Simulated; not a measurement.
Ti, first-principles data

Ti:
```
CELL_PARAMETERS angstrom
      2.86485     0.00000     0.00000
     -1.43242     2.48103     0.00000
      0.00000     0.00000     4.53043
ATOMIC_POSITIONS crystal
  Ti 0.33333 0.66667 0.25000
  Ti 0.66667 0.33333 0.75000
```

Space group P6_3/mmc (No. 194), hcp (Mg type); conventional cell a = 2.865 Å, b = 2.865 Å, c = 4.530 Å, α = 90.00°, β = 90.00°, γ = 120.00°.

Method: LDA (plane waves, PAW). Structure relaxed to zero pressure with the same functional. Other levels are named where they apply.

Cell and energy:

- Volume per atom = 16.10 Å³
- Density = 4.94 g/cm³

Electronic structure:

Electronic character: metallic (no gap)
Density of states at the Fermi level: 0.88 states/eV per atom (mean over ±0.08 eV)

Mechanics:

* **Bulk modulus (Birch–Murnaghan fit)**: 127 GPa
* **Pressure derivative B′**: 3.5
* **Elastic constants (relaxed ions, GPa)**: C11 = 168, C12 = 115, C13 = 92.7, C33 = 205, C44 = 33.4
* **Mechanical stability**: stable (all eigenvalues of C positive)
* **Hill bulk and shear moduli**: 127 and 33.8 GPa
* **Young's modulus**: 93.0 GPa
* **Poisson's ratio**: 0.38
* **Debye temperature from the elastic constants**: 348 K

Phonons:

- Highest zone-centre frequency = 215 cm⁻¹
- Zone-centre stability = no imaginary mode at Γ

Measured values beside these (the calculation is for a static lattice, so differences also hold thermal and zero-point effects unless the basis says static lattice):

| quantity | measured | LDA | basis and source |
|---|---|---|---|
| V (Å³/atom) | 17.50 | 16.10 | static lattice; 0 K; as given in K. Lejaeghere, V. Van Speybroeck, G. Van Oost et al., Critical reviews in solid state and materials sciences (2013), arXiv:1204.2733 |
| B₀ (GPa) | 108 | 127 | static lattice; 0 K; zero-point energy and finite temperature contributions removed; as given in Vázquez-Parga, Fernández-Martínez, Viñes, J. Chem. Theory Comput. (2023), doi:10.1021/acs.jctc.3c00612 |
| C11 (GPa) | 176 | 168 | 0 K or low temperature; 4 K; as given in Alberto Ferrari, Malte Schröder, Yury Lysogorskiy et al., Modelling and Simulation in Materials Science and Engineering (2019), arXiv:1905.01197 |
| C12 (GPa) | 87.0 | 115 | 0 K or low temperature; 4 K; as given in Alberto Ferrari, Malte Schröder, Yury Lysogorskiy et al., Modelling and Simulation in Materials Science and Engineering (2019), arXiv:1905.01197 |
| C13 (GPa) | 68.0 | 92.7 | 0 K or low temperature; 4 K; as given in Alberto Ferrari, Malte Schröder, Yury Lysogorskiy et al., Modelling and Simulation in Materials Science and Engineering (2019), arXiv:1905.01197 |
| C33 (GPa) | 191 | 205 | 0 K or low temperature; 4 K; as given in Alberto Ferrari, Malte Schröder, Yury Lysogorskiy et al., Modelling and Simulation in Materials Science and Engineering (2019), arXiv:1905.01197 |
| C44 (GPa) | 51.0 | 33.4 | 0 K or low temperature; 4 K; as given in Alberto Ferrari, Malte Schröder, Yury Lysogorskiy et al., Modelling and Simulation in Materials Science and Engineering (2019), arXiv:1905.01197 |

The cell was relaxed with LDA under the symmetry of its start. The run is not spin-polarised. As this level gives no gap, shear constants depend on the k-mesh and smearing (Fermi–Dirac, 0.1 eV here). As this level gives no gap, phonon frequencies hold no LO–TO term and depend on the k-mesh and smearing (Fermi–Dirac, 0.1 eV here). Axis ratios of metals converge slowly with the k-mesh, so a and c are less sure than the volume.

Potentials: the earlier of the program's two PAW sets. The files were generated under PBE; for other functionals the program regenerates the frozen cores, and for LDA and PBEsol the local potential too.
